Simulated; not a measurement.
**Data sheet: Zr (DFT)**

Zr:
```yaml
crystal:
  lattice:
    - [3.14324, 0.00000, 0.00000]
    - [-1.57162, 2.72212, 0.00000]
    - [0.00000, 0.00000, 5.09235]
  atoms:
    - { symbol: Zr, position: [0.33333, 0.66667, 0.25000] }
    - { symbol: Zr, position: [0.66667, 0.33333, 0.75000] }
```

Space group P6_3/mmc (No. 194), hcp (Mg type); conventional cell a = 3.143 Å, b = 3.143 Å, c = 5.092 Å, α = 90.00°, β = 90.00°, γ = 120.00°.

Method: DFT-LDA with PAW potentials. Structure relaxed to zero pressure with the same functional. Other levels are named where they apply.

**Cell and energy**

```json
{
  "volume_per_atom": "21.79 Å³",
  "density": "6.95 g/cm³"
}
```

**Electronic structure**

```json
{
  "electronic_character": "metallic (no gap)",
  "Density of states at the Fermi level": "0.95 states/eV per atom (mean over ±0.08 eV)"
}
```

**Mechanics**

```json
{
 "Bulk modulus (Birch–Murnaghan fit)": "101 GPa",
 "Pressure derivative B′": "2.9",
 "Elastic constants (relaxed ions, GPa)": "C11 = 128, C12 = 89.7, C13 = 81.0, C33 = 175, C44 = 18.0",
 "mechanical_stability": "stable (all eigenvalues of C positive)",
 "hill_bulk_and_shear_moduli": "103 and 21.9 GPa",
 "Young's modulus": "61.5 GPa",
 "Poisson's ratio": "0.40",
 "debye_temperature_from_the_elastic_constants": "214 K"
}
```

**Phonons**

```json
{
 "highest_zone_centre_frequency": "172 cm⁻¹",
 "zone_centre_stability": "no imaginary mode at Γ"
}
```

Measured values beside these (the calculation is for a static lattice, so differences also hold thermal and zero-point effects unless the basis says static lattice):

```tsv
quantity	measured	LDA	basis and source
V (Å³/atom)	23.18	21.79	static lattice; 0 K; as given in K. Lejaeghere, V. Van Speybroeck, G. Van Oost et al., Critical reviews in solid state and materials sciences (2013), arXiv:1204.2733
B₀ (GPa)	95.9	101	static lattice; 0 K; zero-point energy and finite temperature contributions removed; sources disagree; as given in Vázquez-Parga, Fernández-Martínez, Viñes, J. Chem. Theory Comput. (2023), doi:10.1021/acs.jctc.3c00612
C11 (GPa)	155	128	0 K or low temperature; 4 K; as given in Emmanuel Clouet, Physical Review B (2012), arXiv:1210.1082
C12 (GPa)	67.2	89.7	0 K or low temperature; 4 K; as given in Emmanuel Clouet, Physical Review B (2012), arXiv:1210.1082
C13 (GPa)	64.6	81.0	0 K or low temperature; 4 K; as given in Emmanuel Clouet, Physical Review B (2012), arXiv:1210.1082
C33 (GPa)	172	175	0 K or low temperature; 4 K; as given in Emmanuel Clouet, Physical Review B (2012), arXiv:1210.1082
C44 (GPa)	36.3	18.0	0 K or low temperature; 4 K; as given in Emmanuel Clouet, Physical Review B (2012), arXiv:1210.1082
```

The LDA relaxation kept the symmetry of its start. No spin polarisation was allowed. As this level gives no gap, shear constants depend on the k-mesh and smearing (Fermi–Dirac, 0.1 eV here). As this level gives no gap, phonon frequencies hold no LO–TO term and depend on the k-mesh and smearing (Fermi–Dirac, 0.1 eV here). Axis ratios of metals converge slowly with the k-mesh, so a and c are less sure than the volume. Scalar-relativistic: spin–orbit coupling is off unless named, which matters more the heavier the elements.

Potentials: the earlier of the program's two PAW sets. The files were generated under PBE; for other functionals the program regenerates the frozen cores, and for LDA and PBEsol the local potential too.
